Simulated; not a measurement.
**C2F2OS: Born-Oppenheimer dynamics**

What does C2F2OS do in its first 10 fs with a Langevin thermostat, with the temperature set to 500 K?

The runs use an electronic-structure code, Gaussian basis; BLYP/6-31G*.

## (1) Structure used throughout

An earlier PBE0-D4/def2-TZVP relaxation fixed the geometry.

SMILES `O=C1SC1(F)F`, 6 atoms, charge 0, spin multiplicity 1.

Atoms are counted from 1 here; the program's logs count them from 0.

Bond lengths: O1–C2 1.180 Å, C2–S3 1.769 Å, C2–C4 1.461 Å, S3–C4 1.817 Å, C4–F5 1.329 Å, C4–F6 1.329 Å. Angles: O1–C2–S3 143.2°, O1–C2–C4 149.1°, S3–C2–C4 67.7°, C2–S3–C4 48.1°, C2–C4–S3 64.2°, C2–C4–F5 120.8°, C2–C4–F6 120.8°, S3–C4–F5 118.0°, S3–C4–F6 118.0°, F5–C4–F6 109.0°.

As a file:

| atom | x (Å) | y (Å) | z (Å) |
| --- | --- | --- | --- |
| O1 | 0.9295 | -1.5862 | 0.8640 |
| C2 | 0.2446 | -0.8389 | 0.2592 |
| S3 | -1.1496 | -0.7591 | -0.8273 |
| C4 | -0.0787 | 0.5325 | -0.1285 |
| F5 | 0.7079 | 1.2082 | -0.9598 |
| F6 | -0.6116 | 1.3794 | 0.7463 |

## (2) The run

The input, in.yaml:

```yaml
crystal:
  periodic: [false, false, false]
  atoms:
    - {symbol: O, position_ang: [0.929542, -1.586154, 0.863981]}
    - {symbol: C, position_ang: [0.244589, -0.838904, 0.259189]}
    - {symbol: S, position_ang: [-1.149631, -0.759069, -0.827267]}
    - {symbol: C, position_ang: [-0.078711, 0.532469, -0.128534]}
    - {symbol: F, position_ang: [0.707945, 1.208196, -0.959828]}
    - {symbol: F, position_ang: [-0.611634, 1.379362, 0.746259]}
basis:
  gaussian: {orbitals: "6-31G*"}
hamiltonian: {xc: {name: BLYP}}
md: {timestep: 0.5 fs, n_steps: 20, ensemble: nvt_langevin, temperature: 500, initial_velocities: maxwell_boltzmann, friction: 0.01, seed: 760}
```

The run is started by

```bash
> dft run in.yaml --threads 2 --pin off --events-out ev --progress --plain --max-ram 4352MiB
```

What it wrote:

```text
Functional definition: BLYP
  name "BLYP"
  cite "Becke, Phys. Rev. A 38, 3098 (1988) doi:10.1103/PhysRevA.38.3098"
  cite "Lee, Yang & Parr, Phys. Rev. B 37, 785 (1988) doi:10.1103/PhysRevB.37.785"
  parameter beta = 0.0042
  parameter a = 0.04918
  parameter b = 0.132
  parameter c = 0.2533
  parameter d = 0.349
  exchange = b88_x(beta = beta)
  correlation = lyp_c(a = a, b = b, c = c, d = d)
919 factors; their error is unknown
mean field evaluation 1: about -20380.2947 eV, gradient 5.8e1 eV
mean field evaluation 2: about -20306.5679 eV, gradient 1.7e2 eV
mean field evaluation 4: about -20385.6980 eV, gradient 1.9e1 eV
mean field evaluation 8: about -20386.4910 eV, gradient 1.4e-1 eV
mean field evaluation 16: about -20386.4162 eV, gradient 3.6e-3 eV
mean field -20386.41618740 eV, -749.1869764779 hartree, gradient 1.5e-5 eV, S^2 0.000000; 0 other end points of the search recorded, 0 dependent functions left out
the calculation of the forces begins
reference -20386.41640849 eV, -749.1869846028 hartree; 27, 27 occupied and 67, 67 virtual orbitals, 919 factors
md step     0: t =     0.00 fs  T =   416.7 K  F+E_penalty+E_count = -20386.41618740 eV  E_kin = 0.323150 eV  (30 SCF iters)
these checks for a lower state are left out or cut short: starts, cluster_reference, orbital_swaps, neighbouring_geometries, increment
919 factors; their error is unknown
mean field -20386.43913261 eV, -749.1878196988 hartree, gradient 2.3e-5 eV, S^2 0.000000; 0 other end points of the search recorded, 0 dependent functions left out
the calculation of the forces begins
reference -20386.43935376 eV, -749.1878278258 hartree; 27, 27 occupied and 67, 67 virtual orbitals, 919 factors
md step     1: t =     0.50 fs  T =   453.8 K  F+E_penalty+E_count = -20386.43913261 eV  E_kin = 0.351913 eV  (32 SCF iters)
these checks for a lower state are left out or cut short: starts, cluster_reference, orbital_swaps, neighbouring_geometries, increment
919 factors; their error is unknown
mean field evaluation 32: about -20386.4599 eV, gradient 2.1e-4 eV
mean field -20386.45994336 eV, -749.1885844797 hartree, gradient 2.3e-5 eV, S^2 0.000000; 0 other end points of the search recorded, 0 dependent functions left out
the calculation of the forces begins
reference -20386.46016458 eV, -749.1885926092 hartree; 27, 27 occupied and 67, 67 virtual orbitals, 919 factors
md step     2: t =     1.00 fs  T =   479.0 K  F+E_penalty+E_count = -20386.45994336 eV  E_kin = 0.371457 eV  (33 SCF iters)
these checks for a lower state are left out or cut short: starts, cluster_reference, orbital_swaps, neighbouring_geometries, increment
919 factors; their error is unknown
mean field -20386.47732937 eV, -749.1892234036 hartree, gradient 2.3e-5 eV, S^2 0.000000; 0 other end points of the search recorded, 0 dependent functions left out
the calculation of the forces begins
reference -20386.47755066 eV, -749.1892315361 hartree; 27, 27 occupied and 67, 67 virtual orbitals, 919 factors
md step     3: t =     1.50 fs  T =   496.3 K  F+E_penalty+E_count = -20386.47732937 eV  E_kin = 0.384875 eV  (34 SCF iters)
these checks for a lower state are left out or cut short: starts, cluster_reference, orbital_swaps, neighbouring_geometries, increment
919 factors; their error is unknown
mean field -20386.49114280 eV, -749.1897310379 hartree, gradient 2.4e-5 eV, S^2 0.000000; 0 other end points of the search recorded, 0 dependent functions left out
the calculation of the forces begins
reference -20386.49136418 eV, -749.1897391736 hartree; 27, 27 occupied and 67, 67 virtual orbitals, 919 factors
md step     4: t =     2.00 fs  T =   498.4 K  F+E_penalty+E_count = -20386.49114280 eV  E_kin = 0.386512 eV  (34 SCF iters)
these checks for a lower state are left out or cut short: starts, cluster_reference, orbital_swaps, neighbouring_geometries, increment
919 factors; their error is unknown
mean field -20386.50188077 eV, -749.1901256511 hartree, gradient 2.4e-5 eV, S^2 0.000000; 0 other end points of the search recorded, 0 dependent functions left out
the calculation of the forces begins
reference -20386.50210227 eV, -749.1901337909 hartree; 27, 27 occupied and 67, 67 virtual orbitals, 919 factors
md step     5: t =     2.50 fs  T =   491.8 K  F+E_penalty+E_count = -20386.50188077 eV  E_kin = 0.381433 eV  (34 SCF iters)
these checks for a lower state are left out or cut short: starts, cluster_reference, orbital_swaps, neighbouring_geometries, increment
919 factors; their error is unknown
mean field -20386.51005982 eV, -749.1904262254 hartree, gradient 2.4e-5 eV, S^2 0.000000; 0 other end points of the search recorded, 0 dependent functions left out
the calculation of the forces begins
reference -20386.51028145 eV, -749.1904343702 hartree; 27, 27 occupied and 67, 67 virtual orbitals, 919 factors
md step     6: t =     3.00 fs  T =   527.7 K  F+E_penalty+E_count = -20386.51005982 eV  E_kin = 0.409288 eV  (34 SCF iters)
these checks for a lower state are left out or cut short: starts, cluster_reference, orbital_swaps, neighbouring_geometries, increment
919 factors; their error is unknown
mean field evaluation 64: about -20386.5882 eV, gradient 6.6e-1 eV
mean field -20386.51549548 eV, -749.1906259822 hartree, gradient 2.5e-5 eV, S^2 0.000000; 0 other end points of the search recorded, 0 dependent functions left out
the calculation of the forces begins
reference -20386.51571727 eV, -749.1906341329 hartree; 27, 27 occupied and 67, 67 virtual orbitals, 919 factors
md step     7: t =     3.50 fs  T =   571.6 K  F+E_penalty+E_count = -20386.51549548 eV  E_kin = 0.443342 eV  (34 SCF iters)
these checks for a lower state are left out or cut short: starts, cluster_reference, orbital_swaps, neighbouring_geometries, increment
919 factors; their error is unknown
mean field -20386.51784613 eV, -749.1907123673 hartree, gradient 2.5e-5 eV, S^2 0.000000; 0 other end points of the search recorded, 0 dependent functions left out
the calculation of the forces begins
reference -20386.51806810 eV, -749.1907205242 hartree; 27, 27 occupied and 67, 67 virtual orbitals, 919 factors
md step     8: t =     4.00 fs  T =   575.6 K  F+E_penalty+E_count = -20386.51784613 eV  E_kin = 0.446400 eV  (34 SCF iters)
these checks for a lower state are left out or cut short: starts, cluster_reference, orbital_swaps, neighbouring_geometries, increment
919 factors; their error is unknown
mean field -20386.51770762 eV, -749.1907072769 hartree, gradient 2.6e-5 eV, S^2 0.000000; 0 other end points of the search recorded, 0 dependent functions left out
the calculation of the forces begins
reference -20386.51792976 eV, -749.1907154406 hartree; 27, 27 occupied and 67, 67 virtual orbitals, 919 factors
md step     9: t =     4.50 fs  T =   570.4 K  F+E_penalty+E_count = -20386.51770762 eV  E_kin = 0.442367 eV  (34 SCF iters)
these checks for a lower state are left out or cut short: starts, cluster_reference, orbital_swaps, neighbouring_geometries, increment
919 factors; their error is unknown
mean field -20386.51528454 eV, -749.1906182304 hartree, gradient 2.6e-5 eV, S^2 0.000000; 0 other end points of the search recorded, 0 dependent functions left out
the calculation of the forces begins
reference -20386.51550689 eV, -749.1906264016 hartree; 27, 27 occupied and 67, 67 virtual orbitals, 919 factors
md step    10: t =     5.00 fs  T =   599.1 K  F+E_penalty+E_count = -20386.51528454 eV  E_kin = 0.464621 eV  (33 SCF iters)
these checks for a lower state are left out or cut short: starts, cluster_reference, orbital_swaps, neighbouring_geometries, increment
919 factors; their error is unknown
mean field evaluation 96: about -20386.5103 eV, gradient 2.9e-3 eV
mean field -20386.51033242 eV, -749.1904362434 hartree, gradient 2.7e-5 eV, S^2 0.000000; 0 other end points of the search recorded, 0 dependent functions left out
the calculation of the forces begins
reference -20386.51055498 eV, -749.1904444224 hartree; 27, 27 occupied and 67, 67 virtual orbitals, 919 factors
md step    11: t =     5.50 fs  T =   587.6 K  F+E_penalty+E_count = -20386.51033242 eV  E_kin = 0.455735 eV  (34 SCF iters)
these checks for a lower state are left out or cut short: starts, cluster_reference, orbital_swaps, neighbouring_geometries, increment
919 factors; their error is unknown
mean field -20386.50338799 eV, -749.1901810405 hartree, gradient 1.0e-5 eV, S^2 0.000000; 0 other end points of the search recorded, 0 dependent functions left out
the calculation of the forces begins
reference -20386.50361079 eV, -749.1901892280 hartree; 27, 27 occupied and 67, 67 virtual orbitals, 919 factors
md step    12: t =     6.00 fs  T =   614.9 K  F+E_penalty+E_count = -20386.50338799 eV  E_kin = 0.476867 eV  (35 SCF iters)
these checks for a lower state are left out or cut short: starts, cluster_reference, orbital_swaps, neighbouring_geometries, increment
919 factors; their error is unknown
mean field -20386.49418398 eV, -749.1898427993 hartree, gradient 1.0e-5 eV, S^2 0.000000; 0 other end points of the search recorded, 0 dependent functions left out
the calculation of the forces begins
reference -20386.49440701 eV, -749.1898509955 hartree; 27, 27 occupied and 67, 67 virtual orbitals, 919 factors
md step    13: t =     6.50 fs  T =   586.5 K  F+E_penalty+E_count = -20386.49418398 eV  E_kin = 0.454867 eV  (35 SCF iters)
these checks for a lower state are left out or cut short: starts, cluster_reference, orbital_swaps, neighbouring_geometries, increment
919 factors; their error is unknown
mean field -20386.48369972 eV, -749.1894575098 hartree, gradient 1.1e-5 eV, S^2 0.000000; 0 other end points of the search recorded, 0 dependent functions left out
the calculation of the forces begins
reference -20386.48392301 eV, -749.1894657154 hartree; 27, 27 occupied and 67, 67 virtual orbitals, 919 factors
md step    14: t =     7.00 fs  T =   638.4 K  F+E_penalty+E_count = -20386.48369972 eV  E_kin = 0.495127 eV  (35 SCF iters)
these checks for a lower state are left out or cut short: starts, cluster_reference, orbital_swaps, neighbouring_geometries, increment
919 factors; their error is unknown
mean field -20386.47221634 eV, -749.1890355034 hartree, gradient 1.1e-5 eV, S^2 0.000000; 0 other end points of the search recorded, 0 dependent functions left out
the calculation of the forces begins
reference -20386.47243992 eV, -749.1890437197 hartree; 27, 27 occupied and 67, 67 virtual orbitals, 919 factors
md step    15: t =     7.50 fs  T =   653.7 K  F+E_penalty+E_count = -20386.47221634 eV  E_kin = 0.507008 eV  (35 SCF iters)
these checks for a lower state are left out or cut short: starts, cluster_reference, orbital_swaps, neighbouring_geometries, increment
919 factors; their error is unknown
mean field evaluation 128: about -20386.5309 eV, gradient 1.8e-3 eV
mean field -20386.45904957 eV, -749.1885516336 hartree, gradient 1.1e-5 eV, S^2 0.000000; 0 other end points of the search recorded, 0 dependent functions left out
the calculation of the forces begins
reference -20386.45927345 eV, -749.1885598610 hartree; 27, 27 occupied and 67, 67 virtual orbitals, 919 factors
md step    16: t =     8.00 fs  T =   633.0 K  F+E_penalty+E_count = -20386.45904957 eV  E_kin = 0.490953 eV  (35 SCF iters)
these checks for a lower state are left out or cut short: starts, cluster_reference, orbital_swaps, neighbouring_geometries, increment
919 factors; their error is unknown
mean field -20386.44418167 eV, -749.1880052483 hartree, gradient 1.1e-5 eV, S^2 0.000000; 0 other end points of the search recorded, 0 dependent functions left out
the calculation of the forces begins
reference -20386.44440586 eV, -749.1880134871 hartree; 27, 27 occupied and 67, 67 virtual orbitals, 919 factors
919 factors; their error is unknown
mean field evaluation 160: about -20386.4442 eV, gradient 8.8e-2 eV
mean field -20386.44418167 eV, -749.1880052483 hartree, gradient 1.1e-5 eV, S^2 0.000000; 1 other end points of the search recorded, 0 dependent functions left out
the calculation of the forces begins
reference -20386.44440586 eV, -749.1880134871 hartree; 27, 27 occupied and 67, 67 virtual orbitals, 919 factors
md step    17: t =     8.50 fs  T =   580.4 K  F+E_penalty+E_count = -20386.44418167 eV  E_kin = 0.450126 eV  (54 SCF iters)
these checks for a lower state are left out or cut short: starts, cluster_reference, orbital_swaps, neighbouring_geometries, increment
919 factors; their error is unknown
mean field -20386.42744919 eV, -749.1873903408 hartree, gradient 1.1e-5 eV, S^2 0.000000; 0 other end points of the search recorded, 0 dependent functions left out
the calculation of the forces begins
reference -20386.42767370 eV, -749.1873985914 hartree; 27, 27 occupied and 67, 67 virtual orbitals, 919 factors
md step    18: t =     9.00 fs  T =   603.0 K  F+E_penalty+E_count = -20386.42744919 eV  E_kin = 0.467669 eV  (35 SCF iters)
these checks for a lower state are left out or cut short: starts, cluster_reference, orbital_swaps, neighbouring_geometries, increment
919 factors; their error is unknown
mean field -20386.40910886 eV, -749.1867163461 hartree, gradient 1.1e-5 eV, S^2 0.000000; 0 other end points of the search recorded, 0 dependent functions left out
the calculation of the forces begins
reference -20386.40933371 eV, -749.1867246093 hartree; 27, 27 occupied and 67, 67 virtual orbitals, 919 factors
md step    19: t =     9.50 fs  T =   582.2 K  F+E_penalty+E_count = -20386.40910886 eV  E_kin = 0.451556 eV  (35 SCF iters)
these checks for a lower state are left out or cut short: starts, cluster_reference, orbital_swaps, neighbouring_geometries, increment
919 factors; their error is unknown
mean field -20386.38927470 eV, -749.1859874543 hartree, gradient 1.1e-5 eV, S^2 0.000000; 0 other end points of the search recorded, 0 dependent functions left out
the calculation of the forces begins
reference -20386.38949991 eV, -749.1859957304 hartree; 27, 27 occupied and 67, 67 virtual orbitals, 919 factors
919 factors; their error is unknown
mean field evaluation 192: about -20386.3891 eV, gradient 3.1e-1 eV
mean field -20386.38927470 eV, -749.1859874543 hartree, gradient 1.1e-5 eV, S^2 0.000000; 1 other end points of the search recorded, 0 dependent functions left out
the calculation of the forces begins
reference -20386.38949991 eV, -749.1859957304 hartree; 27, 27 occupied and 67, 67 virtual orbitals, 919 factors
md step    20: t =    10.00 fs  T =   545.3 K  F+E_penalty+E_count = -20386.38927470 eV  E_kin = 0.422919 eV  (55 SCF iters)
Total energy: -20386.38949991 eV, -749.1859957304 hartree
Atom 0 at     0.972831    -1.658083     0.920215 Å, force    -0.689679     0.930915    -0.319475 eV/Å
Atom 1 at     0.271963    -0.850310     0.348320 Å, force     0.379082    -0.159207    -0.805774 eV/Å
Atom 2 at    -1.218637    -0.778076    -0.830226 Å, force     0.961623     0.305272     0.558818 eV/Å
Atom 3 at    -0.010478     0.537950    -0.151900 Å, force    -0.817505     0.370600     0.169791 eV/Å
Atom 4 at     0.748248     1.288635    -1.043218 Å, force    -0.561743    -1.064904     1.036774 eV/Å
Atom 5 at    -0.619780     1.397177     0.756048 Å, force     0.728222    -0.382677    -0.640135 eV/Å
Dipole moment:    -0.086322     0.075177    -0.095761 e Å
```

Wall time 33 s (2 threads of Arm Neoverse V1, shared host).

## (3) Frames and traces

One row in 1; energies are counted from the first frame:

| time (fs) | T (K) | potential (meV) | C2–S3 (Å) |
| --- | --- | --- | --- |
| 0.0 | 417 | 0.0 | 1.769 |
| 0.5 | 454 | -22.9 | 1.773 |
| 1.0 | 479 | -43.8 | 1.776 |
| 1.5 | 496 | -61.1 | 1.780 |
| 2.0 | 498 | -75.0 | 1.785 |
| 2.5 | 492 | -85.7 | 1.789 |
| 3.0 | 528 | -93.9 | 1.794 |
| 3.5 | 572 | -99.3 | 1.800 |
| 4.0 | 576 | -101.7 | 1.806 |
| 4.5 | 570 | -101.5 | 1.812 |
| 5.0 | 599 | -99.1 | 1.819 |
| 5.5 | 588 | -94.1 | 1.826 |
| 6.0 | 615 | -87.2 | 1.834 |
| 6.5 | 587 | -78.0 | 1.842 |
| 7.0 | 638 | -67.5 | 1.850 |
| 7.5 | 654 | -56.0 | 1.858 |
| 8.0 | 633 | -42.9 | 1.867 |
| 8.5 | 580 | -28.0 | 1.875 |
| 9.0 | 603 | -11.3 | 1.884 |
| 9.5 | 582 | 7.1 | 1.893 |
| 10.0 | 545 | 26.9 | 1.902 |

Positions (Å) and forces (eV/Å) at 10.0 fs:

```xyz
6

O     0.973   -1.658    0.920   -0.690    0.931   -0.319
C     0.272   -0.850    0.348    0.379   -0.159   -0.806
S    -1.219   -0.778   -0.830    0.962    0.305    0.559
C    -0.010    0.538   -0.152   -0.818    0.371    0.170
F     0.748    1.289   -1.043   -0.562   -1.065    1.037
F    -0.620    1.397    0.756    0.728   -0.383   -0.640
```

## (4) Outcome

```
                         quantity                          value
                           length             20 steps of 0.5 fs
temperature, first and last frame                     417, 545 K
         temperature, second half  mean 602 K, from 545 to 654 K
           swing of the potential                        129 meV
                   range of C2–S3               1.769 to 1.902 Å
```

**Reading.** The first value differs from the one set because the log counts other degrees of freedom than the draw of velocities did. C2–S3 swings most, by 0.13 Å; no bond breaks. A run of 10 fs gives no averages.
